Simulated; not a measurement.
# BNH (doublet): one geometry, many settings at angle N2–B1–H3 = 72.5°

Aim: run BNH (doublet) at one geometry under a spread of methods and options, and see what each costs and gives.

Program: an electronic-structure code, Gaussian basis. Level of theory: the settings change from run to run. These are calculated values, not measurements.

12 further runs of the same task are left out: 1 for a mislabelled method, 9 that didn't finish, 2 set aside as unsound or not needed.

### Step 1. The geometry

The geometry derives from a PBE0/def2-TZVP stationary point (not a proven minimum). One angle is set to the value named; bond lengths are kept.

3 atoms, charge 0, spin multiplicity 2.

Atoms are counted from 1 here; the program's logs count them from 0.

Bond lengths: B1–N2 1.306 Å, B1–H3 1.174 Å. Angles: N2–B1–H3 72.5°.

Geometry (Å):

```xyz
3

B    -0.6080    0.0000    0.3916
N     0.4449    0.0000   -0.3804
H     0.3387    0.0000    1.0858
```

### Step 2. NEVPT4(SD)(1,2)/6-31G

in.yaml

```yaml
crystal:
  periodic: [false, false, false]
  atoms:
    - {symbol: B, position_ang: [-0.608019, 0.000000, 0.391635]}
    - {symbol: N, position_ang: [0.444926, 0.000000, -0.380415]}
    - {symbol: H, position_ang: [0.338660, 0.000000, 1.085769]}
basis:
  gaussian: {orbitals: 6-31G}
magnetization: {spin_polarized: false, initial_magnetization: 1}
correlation: {method: fic_nevpt4_sd, electrons: outside_noble_gas, active_space: {window: {electrons: 1, orbitals: 2}}}
```

Command:

```console
$ dft run in.yaml --threads 1 --pin off --events-out ev --progress --plain --max-ram 2393MiB
```

The program printed:

```text
Functional definition: HF
  name "HF"
  cite "Fock, Z. Phys. 61, 126 (1930) doi:10.1007/BF01340294"
  parent pbe
  exchange = exact_x
  correlation = 0
290 factors; integrals over basis functions are off by at most 2.7e-4 eV
mean field evaluation 1: about -2160.2842 eV, gradient 2.8e1 eV
mean field evaluation 2: about -2160.2891 eV, gradient 2.8e1 eV
mean field evaluation 4: about -2163.0301 eV, gradient 3.9e0 eV
mean field evaluation 8: about -2163.6446 eV, gradient 2.0e-1 eV
mean field evaluation 16: about -2162.1425 eV, gradient 8.5e-1 eV
mean field evaluation 32: about -2162.1628 eV, gradient 6.0e-1 eV
mean field -2163.64525366 eV, -79.5124965006 hartree, gradient 2.3e-6 eV, S^2 0.750000; 5 other end points of the search recorded, 0 dependent functions left out
reference -2163.64525366 eV, -79.5124965006 hartree; 7, 6 occupied and 13, 14 virtual orbitals, 290 factors
state -2163.64525366 eV, -79.5124965006 hartree
state -2163.64525366 eV, -79.5124965006 hartree; corrected -2168.28251147 eV, -79.6829125820 hartree
WARN: 1 active orbitals are nearly empty or full. The corrections depend on them more than the energy does, and are more stable in an active space without them
Total energy: -2168.28251147 eV, -79.6829125820 hartree
```

It took 0.39 s on 1 thread of Intel Xeon Platinum 8488C, shared host.

From the report: 2 determinants; active occupations 1.00, 0.00. The report marks this result as in doubt.

### Step 3. BCCD on UHF/STO-3G

in.yaml

```yaml
crystal:
  periodic: [false, false, false]
  atoms:
    - {symbol: B, position_ang: [-0.608019, 0.000000, 0.391635]}
    - {symbol: N, position_ang: [0.444926, 0.000000, -0.380415]}
    - {symbol: H, position_ang: [0.338660, 0.000000, 1.085769]}
basis:
  gaussian: {orbitals: STO-3G}
magnetization: {spin_polarized: true, initial_magnetization: 1}
correlation: {method: bccd, electrons: outside_noble_gas}
scf: {lower_state_search: off}
```

The command is unchanged.

The program printed:

```text
Functional definition: HF
  name "HF"
  cite "Fock, Z. Phys. 61, 126 (1930) doi:10.1007/BF01340294"
  parent pbe
  exchange = exact_x
  correlation = 0
these checks for a lower state are left out or cut short: stability, starts, cluster_reference, orbital_swaps, neighbouring_geometries, increment
145 factors; integrals over basis functions are off by at most 4.0e-5 eV
mean field evaluation 1: about -2133.2838 eV, gradient 1.7e1 eV
mean field evaluation 2: about -2133.3088 eV, gradient 1.7e1 eV
mean field evaluation 4: about -2135.7999 eV, gradient 3.5e0 eV
mean field evaluation 8: about -2136.5513 eV, gradient 4.8e-1 eV
mean field evaluation 16: about -2136.5670 eV, gradient 1.1e-6 eV
mean field -2136.56700320 eV, -78.5173891504 hartree, gradient 1.1e-6 eV, S^2 0.917965; 0 other end points of the search recorded, 0 dependent functions left out
2 core orbitals not correlated: weight in the atoms' cores, before any rotation towards them, 1.000 or more for the frozen orbitals, at most 0.000 for the correlated occupied ones
reference -2136.56700320 eV, -78.5173891504 hartree; 5, 4 occupied and 4, 5 virtual orbitals, 145 factors
second order -2.47512404 eV of doubles, -0.00000000 eV of singles
cycle   1  -2.81817475 eV  change   -3.4e-1 eV  update   9.5e-2
cycle   2  -3.13250477 eV  change   -3.1e-1 eV  update   5.3e-2
cycle   3  -3.25292199 eV  change   -1.2e-1 eV  update   3.6e-2
cycle   4  -3.28259038 eV  change   -3.0e-2 eV  update   2.2e-2
cycle   5  -3.28879511 eV  change   -6.2e-3 eV  update   1.3e-2
cycle   6  -3.29530466 eV  change   -6.5e-3 eV  update   7.8e-3
cycle   7  -3.28970509 eV  change    5.6e-3 eV  update   4.1e-3
cycle   8  -3.29267639 eV  change   -3.0e-3 eV  update   2.2e-3
cycle   9  -3.29295499 eV  change   -2.8e-4 eV  update   1.2e-3
cycle  10  -3.29177238 eV  change    1.2e-3 eV  update   6.1e-4
cycle  11  -3.29176784 eV  change    4.5e-6 eV  update   3.1e-4
cycle  12  -3.29158262 eV  change    1.9e-4 eV  update   1.3e-4
cycle  13  -3.29148162 eV  change    1.0e-4 eV  update   7.1e-5
cycle  14  -3.29144724 eV  change    3.4e-5 eV  update   3.8e-5
cycle  15  -3.29142867 eV  change    1.9e-5 eV  update   1.9e-5
cycle  16  -3.29144142 eV  change   -1.3e-5 eV  update   7.1e-6
cycle  17  -3.29144667 eV  change   -5.2e-6 eV  update   2.7e-6
Total energy: -2139.85844986 eV, -78.6383475844 hartree
Checks for a lower state left out: stability, starts, cluster_reference, orbital_swaps, neighbouring_geometries, increment
```

Run time: 0.21 s. Hardware: 1 thread of Intel Xeon Platinum 8488C, shared host.

From the report: ⟨S²⟩ of the determinant 0.918 (pure doublet: 0.75); correlation -3.2914 eV; largest double amplitude 0.13.

### Step 4. CCSDT(Q)/B on ROHF/6-31G

in.yaml

```yaml
crystal:
  periodic: [false, false, false]
  atoms:
    - {symbol: B, position_ang: [-0.608019, 0.000000, 0.391635]}
    - {symbol: N, position_ang: [0.444926, 0.000000, -0.380415]}
    - {symbol: H, position_ang: [0.338660, 0.000000, 1.085769]}
basis:
  gaussian: {orbitals: 6-31G, fitting: {mean_field: def2-universal-jkfit}}
magnetization: {spin_polarized: false, initial_magnetization: 1}
correlation: {method: ccsdt_q_b, electrons: valence, diis_vectors: 1}
```

Launched as before.

The program printed:

```text
Functional definition: HF
  name "HF"
  cite "Fock, Z. Phys. 61, 126 (1930) doi:10.1007/BF01340294"
  parent pbe
  exchange = exact_x
  correlation = 0
170 factors; integrals over basis functions are off by at most 4.4e-2 eV
mean field evaluation 1: about -2160.2884 eV, gradient 2.8e1 eV
mean field evaluation 2: about -2159.3046 eV, gradient 3.5e1 eV
mean field evaluation 4: about -2163.3758 eV, gradient 2.4e0 eV
mean field evaluation 8: about -2163.6448 eV, gradient 1.2e-3 eV
mean field evaluation 16: about -2163.6440 eV, gradient 2.0e-1 eV
mean field evaluation 32: about -2162.1623 eV, gradient 6.0e-1 eV
mean field evaluation 64: about -2161.7596 eV, gradient 5.4e0 eV
mean field evaluation 96: about -2158.0817 eV, gradient 1.6e0 eV
mean field -2163.64479820 eV, -79.5124797629 hartree, gradient 1.5e-6 eV, S^2 0.750000; 5 other end points of the search recorded, 0 dependent functions left out
mean field evaluation 128: about -2163.8127 eV, gradient 4.2e-1 eV
determinant -2163.64479820 eV, -79.5124797629 hartree, with singles and doubles -2168.46001076 eV, -79.6894355606 hartree
determinant -2162.14771478 eV, -79.4574629617 hartree, with singles and doubles -2166.80738346 eV, -79.6287026272 hartree
2 core orbitals not correlated: weight in the atoms' cores, before any rotation towards them, 1.000 or more for the frozen orbitals, at most 0.000 for the correlated occupied ones
reference -2163.64479820 eV, -79.5124797629 hartree; 5, 4 occupied and 13, 14 virtual orbitals, 170 factors
second order -4.15771214 eV of doubles, -0.03989293 eV of singles
cycle   1  -4.28585087 eV  change   -8.6e-2 eV  update   1.2e-1
cycle   2  -4.71229535 eV  change   -4.3e-1 eV  update   5.6e-2
cycle   3  -4.77152075 eV  change   -5.9e-2 eV  update   4.2e-2
cycle   4  -4.94278559 eV  change   -1.7e-1 eV  update   3.0e-2
cycle   5  -4.95176981 eV  change   -9.0e-3 eV  update   2.3e-2
cycle   6  -4.99737679 eV  change   -4.6e-2 eV  update   1.6e-2
cycle   7  -4.99666128 eV  change    7.2e-4 eV  update   1.5e-2
cycle   8  -5.02070681 eV  change   -2.4e-2 eV  update   1.2e-2
cycle   9  -5.03272197 eV  change   -1.2e-2 eV  update   1.1e-2
cycle  10  -5.04897455 eV  change   -1.6e-2 eV  update   7.0e-3
cycle  11  -5.04717891 eV  change    1.8e-3 eV  update   6.8e-3
cycle  12  -5.05353825 eV  change   -6.4e-3 eV  update   5.5e-3
cycle  13  -5.05981119 eV  change   -6.3e-3 eV  update   5.0e-3
cycle  14  -5.06759634 eV  change   -7.8e-3 eV  update   3.3e-3
cycle  15  -5.06632410 eV  change    1.3e-3 eV  update   3.1e-3
cycle  16  -5.06877464 eV  change   -2.5e-3 eV  update   2.5e-3
cycle  17  -5.07097031 eV  change   -2.2e-3 eV  update   2.3e-3
cycle  18  -5.07486899 eV  change   -3.9e-3 eV  update   1.6e-3
cycle  19  -5.07430157 eV  change    5.7e-4 eV  update   1.5e-3
cycle  20  -5.07553996 eV  change   -1.2e-3 eV  update   1.1e-3
cycle  21  -5.07602443 eV  change   -4.8e-4 eV  update   1.1e-3
cycle  22  -5.07779311 eV  change   -1.8e-3 eV  update   8.7e-4
cycle  23  -5.07786035 eV  change   -6.7e-5 eV  update   7.7e-4
cycle  24  -5.07862167 eV  change   -7.6e-4 eV  update   5.6e-4
cycle  25  -5.07868482 eV  change   -6.3e-5 eV  update   5.4e-4
cycle  26  -5.07934184 eV  change   -6.6e-4 eV  update   4.6e-4
cycle  27  -5.07967221 eV  change   -3.3e-4 eV  update   4.1e-4
cycle  28  -5.08015959 eV  change   -4.9e-4 eV  update   2.8e-4
cycle  29  -5.08012258 eV  change    3.7e-5 eV  update   2.7e-4
cycle  30  -5.08035289 eV  change   -2.3e-4 eV  update   2.2e-4
cycle  31  -5.08058325 eV  change   -2.3e-4 eV  update   2.0e-4
cycle  32  -5.08086756 eV  change   -2.8e-4 eV  update   1.3e-4
cycle  33  -5.08082364 eV  change    4.4e-5 eV  update   1.2e-4
cycle  34  -5.08091752 eV  change   -9.4e-5 eV  update   9.8e-5
cycle  35  -5.08100366 eV  change   -8.6e-5 eV  update   9.1e-5
cycle  36  -5.08115441 eV  change   -1.5e-4 eV  update   6.5e-5
cycle  37  -5.08113275 eV  change    2.2e-5 eV  update   5.9e-5
cycle  38  -5.08118090 eV  change   -4.8e-5 eV  update   4.6e-5
cycle  39  -5.08120086 eV  change   -2.0e-5 eV  update   4.3e-5
cycle  40  -5.08127086 eV  change   -7.0e-5 eV  update   3.5e-5
cycle  41  -5.08127308 eV  change   -2.2e-6 eV  update   3.1e-5
cycle  42  -5.08130275 eV  change   -3.0e-5 eV  update   2.3e-5
cycle  43  -5.08130560 eV  change   -2.9e-6 eV  update   2.2e-5
cycle  44  -5.08133201 eV  change   -2.6e-5 eV  update   1.8e-5
cycle  45  -5.08134456 eV  change   -1.3e-5 eV  update   1.6e-5
cycle  46  -5.08136369 eV  change   -1.9e-5 eV  update   1.1e-5
cycle  47  -5.08136243 eV  change    1.3e-6 eV  update   1.1e-5
cycle  48  -5.08137169 eV  change   -9.3e-6 eV  update   8.7e-6
cycle  49  -5.08138104 eV  change   -9.4e-6 eV  update   8.0e-6
cycle  50  -5.08139205 eV  change   -1.1e-5 eV  update   5.3e-6
cycle  51  -5.08139047 eV  change    1.6e-6 eV  update   4.9e-6
cycle  52  -5.08139427 eV  change   -3.8e-6 eV  update   3.9e-6
cycle  53  -5.08139758 eV  change   -3.3e-6 eV  update   3.6e-6
cycle  54  -5.08140353 eV  change   -5.9e-6 eV  update   2.6e-6
cycle  55  -5.08140276 eV  change    7.6e-7 eV  update   2.3e-6
cycle  56  -5.08140471 eV  change   -1.9e-6 eV  update   1.8e-6
cycle  57  -5.08140549 eV  change   -7.8e-7 eV  update   1.7e-6
cycle  58  -5.08140829 eV  change   -2.8e-6 eV  update   1.4e-6
cycle  59  -5.08140840 eV  change   -1.1e-7 eV  update   1.2e-6
cycle  60  -5.08140953 eV  change   -1.1e-6 eV  update   9.1e-7
cycle  61  -5.08140969 eV  change   -1.5e-7 eV  update   8.7e-7
cycle  62  -5.08141071 eV  change   -1.0e-6 eV  update   7.3e-7
cycle  63  -5.08141120 eV  change   -4.9e-7 eV  update   6.5e-7
cycle  64  -5.08141191 eV  change   -7.1e-7 eV  update   4.5e-7
cycle  65  -5.08141191 eV  change    4.6e-9 eV  update   4.3e-7
cycle  66  -5.08141229 eV  change   -3.9e-7 eV  update   3.5e-7
cycle  67  -5.08141262 eV  change   -3.2e-7 eV  update   3.3e-7
cycle  68  -5.08141309 eV  change   -4.7e-7 eV  update   2.4e-7
cycle  69  -5.08141302 eV  change    6.5e-8 eV  update   2.1e-7
perturbative correction -0.02339293 eV, -0.0008596742 hartree
Total energy: -2168.74960416 eV, -79.7000779215 hartree
```

Run time: 3.4 s. Hardware: 1 thread of Intel Xeon Platinum 8488C, shared host.

From the report: correlation -5.1048 eV; T1 0.071; largest double amplitude 0.11.

### Step 5. NEVPT2(1,2)/6-31G

in.yaml

```yaml
crystal:
  periodic: [false, false, false]
  atoms:
    - {symbol: B, position_ang: [-0.608019, 0.000000, 0.391635]}
    - {symbol: N, position_ang: [0.444926, 0.000000, -0.380415]}
    - {symbol: H, position_ang: [0.338660, 0.000000, 1.085769]}
basis:
  gaussian: {orbitals: 6-31G}
magnetization: {spin_polarized: false, initial_magnetization: 1}
correlation: {method: sc_nevpt2, electrons: outside_noble_gas, active_space: {window: {electrons: 1, orbitals: 2}}}
```

Launched as before.

The program printed:

```text
Functional definition: HF
  name "HF"
  cite "Fock, Z. Phys. 61, 126 (1930) doi:10.1007/BF01340294"
  parent pbe
  exchange = exact_x
  correlation = 0
290 factors; integrals over basis functions are off by at most 2.7e-4 eV
mean field evaluation 1: about -2160.2842 eV, gradient 2.8e1 eV
mean field evaluation 2: about -2160.2891 eV, gradient 2.8e1 eV
mean field evaluation 4: about -2163.0301 eV, gradient 3.9e0 eV
mean field evaluation 8: about -2163.6446 eV, gradient 2.0e-1 eV
mean field evaluation 16: about -2162.1425 eV, gradient 8.5e-1 eV
mean field evaluation 32: about -2162.1628 eV, gradient 6.0e-1 eV
mean field -2163.64525366 eV, -79.5124965006 hartree, gradient 2.3e-6 eV, S^2 0.750000; 5 other end points of the search recorded, 0 dependent functions left out
reference -2163.64525366 eV, -79.5124965006 hartree; 7, 6 occupied and 13, 14 virtual orbitals, 290 factors
state -2163.64525366 eV, -79.5124965006 hartree
state -2163.64525366 eV, -79.5124965006 hartree; corrected -2167.81493274 eV, -79.6657293806 hartree
WARN: 1 active orbitals are nearly empty or full. The corrections depend on them more than the energy does, and are more stable in an active space without them
Total energy: -2167.81493274 eV, -79.6657293806 hartree
```

Wall time 0.3 s (1 thread of Intel Xeon Platinum 8488C, shared host).

From the report: 2 determinants; active occupations 1.00, 0.00. The report marks this result as in doubt.

### Step 6. CASCI(3,3)/def2-SVP

in.yaml

```yaml
crystal:
  periodic: [false, false, false]
  atoms:
    - {symbol: B, position_ang: [-0.608019, 0.000000, 0.391635]}
    - {symbol: N, position_ang: [0.444926, 0.000000, -0.380415]}
    - {symbol: H, position_ang: [0.338660, 0.000000, 1.085769]}
basis:
  gaussian: {orbitals: def2-SVP}
magnetization: {spin_polarized: false, initial_magnetization: 1}
correlation: {active_space: {window: {electrons: 3, orbitals: 3}, fixed_orbitals: true}}
accuracy: high
scf: {lower_state_search: light}
output: {forces: true}
```

The command is unchanged.

The program printed:

```text
Functional definition: HF
  name "HF"
  cite "Fock, Z. Phys. 61, 126 (1930) doi:10.1007/BF01340294"
  parent pbe
  exchange = exact_x
  correlation = 0
716 factors; integrals over basis functions are off by at most 3.4e-9 eV
mean field evaluation 1: about -2159.9797 eV, gradient 2.6e1 eV
mean field evaluation 2: about -2159.9817 eV, gradient 2.6e1 eV
mean field evaluation 4: about -2162.4512 eV, gradient 4.0e0 eV
mean field evaluation 8: about -2163.0720 eV, gradient 2.7e-1 eV
mean field evaluation 16: about -2158.3885 eV, gradient 2.9e1 eV
mean field evaluation 32: about -2163.0738 eV, gradient 2.1e-3 eV
mean field -2163.07378972 eV, -79.4914955882 hartree, gradient 1.5e-8 eV, S^2 0.750000; 5 other end points of the search recorded, 0 dependent functions left out
reference -2163.07378972 eV, -79.4914955882 hartree; 7, 6 occupied and 26, 27 virtual orbitals, 716 factors
state -2163.09294724 eV, -79.4921996141 hartree
the calculation of the forces begins
Total energy: -2163.09294724 eV, -79.4921996141 hartree
Atom 0 at    -0.608019     0.000000     0.391635 Å, force    -0.714774     0.000000    -2.799719 eV/Å
Atom 1 at     0.444926     0.000000    -0.380415 Å, force    -1.629190     0.000000     2.205841 eV/Å
Atom 2 at     0.338660     0.000000     1.085769 Å, force     2.343964    -0.000000     0.593879 eV/Å
Dipole moment:    -0.296343    -0.000000     0.286861 e Å
```

Run time: 0.48 s. Hardware: 1 thread of Intel Xeon Platinum 8488C, shared host.

From the report: 4 determinants; active occupations 2.00, 1.00, 0.00.

### Step 7. CCSDT(Q)/B on UHF/6-31G

in.yaml

```yaml
crystal:
  periodic: [false, false, false]
  atoms:
    - {symbol: B, position_ang: [-0.608019, 0.000000, 0.391635]}
    - {symbol: N, position_ang: [0.444926, 0.000000, -0.380415]}
    - {symbol: H, position_ang: [0.338660, 0.000000, 1.085769]}
basis:
  gaussian: {orbitals: 6-31G}
magnetization: {spin_polarized: true, initial_magnetization: 1}
hamiltonian: {pseudopotentials: {relativity: none}}
correlation: {method: ccsdt_q_b, electrons: all}
scf: {lower_state_search: full}
```

The command is unchanged.

The program printed:

```text
Functional definition: HF
  name "HF"
  cite "Fock, Z. Phys. 61, 126 (1930) doi:10.1007/BF01340294"
  parent pbe
  exchange = exact_x
  correlation = 0
465 factors; integrals over basis functions are off by at most 1.1e-7 eV
mean field evaluation 1: about -2160.2338 eV, gradient 2.1e1 eV
mean field evaluation 2: about -2160.2390 eV, gradient 2.1e1 eV
mean field evaluation 4: about -2163.1537 eV, gradient 3.3e0 eV
mean field evaluation 8: about -2163.8133 eV, gradient 4.2e-1 eV
mean field evaluation 16: about -2163.8282 eV, gradient 2.0e-6 eV
mean field evaluation 32: about -2162.2046 eV, gradient 1.5e-3 eV
mean field evaluation 64: about -2161.3874 eV, gradient 3.8e0 eV
mean field evaluation 96: about -2163.8282 eV, gradient 3.1e-5 eV
mean field evaluation 128: about -2160.8520 eV, gradient 3.4e-1 eV
mean field evaluation 160: about -2155.1264 eV, gradient 1.8e1 eV
mean field evaluation 192: about -2160.5207 eV, gradient 7.7e-1 eV
mean field evaluation 224: about -2160.8635 eV, gradient 1.7e-4 eV
mean field evaluation 256: about -2158.3448 eV, gradient 7.8e0 eV
mean field evaluation 288: about -2163.8282 eV, gradient 3.4e-3 eV
mean field evaluation 320: about -2162.5852 eV, gradient 1.0e0 eV
mean field evaluation 352: about -2160.5317 eV, gradient 2.4e-1 eV
mean field evaluation 384: about -2160.8569 eV, gradient 4.0e-2 eV
mean field -2163.82820232 eV, -79.5192197400 hartree, gradient 2.0e-6 eV, S^2 0.863525; 12 other end points of the search recorded, 0 dependent functions left out
determinant -2163.82820232 eV, -79.5192197400 hartree, with singles and doubles -2168.53070193 eV, -79.6920334132 hartree
determinant -2162.64268071 eV, -79.4756526242 hartree, with singles and doubles -2166.82260081 eV, -79.6292618545 hartree
determinant -2162.20462129 eV, -79.4595542376 hartree, with singles and doubles -2166.82494693 eV, -79.6293480730 hartree
determinant -2162.14159357 eV, -79.4572380116 hartree, with singles and doubles -2166.86264362 eV, -79.6307334006 hartree
determinant -2160.86353485 eV, -79.4102702199 hartree, with singles and doubles -2165.34333733 eV, -79.5748999246 hartree
determinant -2160.53488006 eV, -79.3981923791 hartree, with singles and doubles -2163.99153245 eV, -79.5252220115 hartree
reference -2163.82820232 eV, -79.5192197400 hartree; 7, 6 occupied and 13, 14 virtual orbitals, 465 factors
second order -4.09792359 eV of doubles, -0.00000000 eV of singles
cycle   1  -4.19353172 eV  change   -9.6e-2 eV  update   1.1e-1
cycle   2  -4.59309824 eV  change   -4.0e-1 eV  update   5.2e-2
cycle   3  -4.87642618 eV  change   -2.8e-1 eV  update   3.9e-2
cycle   4  -4.90315037 eV  change   -2.7e-2 eV  update   1.8e-2
cycle   5  -4.91668102 eV  change   -1.4e-2 eV  update   1.3e-2
cycle   6  -4.93844389 eV  change   -2.2e-2 eV  update   8.0e-3
cycle   7  -4.95142309 eV  change   -1.3e-2 eV  update   5.4e-3
cycle   8  -4.95414793 eV  change   -2.7e-3 eV  update   3.2e-3
cycle   9  -4.95916542 eV  change   -5.0e-3 eV  update   1.7e-3
cycle  10  -4.95815402 eV  change    1.0e-3 eV  update   9.4e-4
cycle  11  -4.95840967 eV  change   -2.6e-4 eV  update   5.1e-4
cycle  12  -4.95825749 eV  change    1.5e-4 eV  update   2.9e-4
cycle  13  -4.95840048 eV  change   -1.4e-4 eV  update   1.7e-4
cycle  14  -4.95859513 eV  change   -1.9e-4 eV  update   9.6e-5
cycle  15  -4.95860753 eV  change   -1.2e-5 eV  update   5.2e-5
cycle  16  -4.95860645 eV  change    1.1e-6 eV  update   3.3e-5
cycle  17  -4.95855067 eV  change    5.6e-5 eV  update   1.7e-5
cycle  18  -4.95854502 eV  change    5.7e-6 eV  update   8.3e-6
cycle  19  -4.95853486 eV  change    1.0e-5 eV  update   4.9e-6
cycle  20  -4.95853761 eV  change   -2.7e-6 eV  update   2.4e-6
cycle  21  -4.95853749 eV  change    1.2e-7 eV  update   1.1e-6
perturbative correction -0.02312252 eV, -0.0008497371 hartree
Total energy: -2168.80986234 eV, -79.7022923687 hartree
```

It took 4.8 s on 1 thread of Intel Xeon Platinum 8488C, shared host.

From the report: ⟨S²⟩ of the determinant 0.864 (pure doublet: 0.75); correlation -4.9817 eV; T1 0.048; largest double amplitude 0.11.

### Step 8. The runs in one table

Where basis and cores are those of an earlier FCI/6-31G run (-2168.7500 eV), and the state is the same kind, the miss against it is given. † marks a result that the program doubts.

```tsv
level	correlated	functions	energy (eV)	from FCI (meV)	time
NEVPT4(SD)(1,2)/6-31G †	outside noble gas	20	-2168.2825	467.5	0.39 s
BCCD on UHF/STO-3G	outside noble gas	11	-2139.8584		0.21 s
CCSDT(Q)/B on ROHF/6-31G	valence	20	-2168.7496	0.4	3.4 s
NEVPT2(1,2)/6-31G †	outside noble gas	20	-2167.8149	935.1	0.3 s
CASCI(3,3)/def2-SVP		33	-2163.0929		0.48 s
CCSDT(Q)/B on UHF/6-31G	all	20	-2168.8099		4.8 s
```

### Step 9. What came out

| quantity | value |
| --- | --- |
| runs | 6 |
| quickest | BCCD on UHF/STO-3G, 0.21 s |
| slowest | CCSDT(Q)/B on UHF/6-31G, 4.8 s |

**Reading.** Total energies in different bases, with other cores or another treatment of relativity can't be set against each other. CCSDT(Q)/B on UHF/6-31G took 23 times as long as BCCD on UHF/STO-3G; the jobs differ in more than the method. Among the correlated runs with a miss given, it spans +0 to +935 meV.
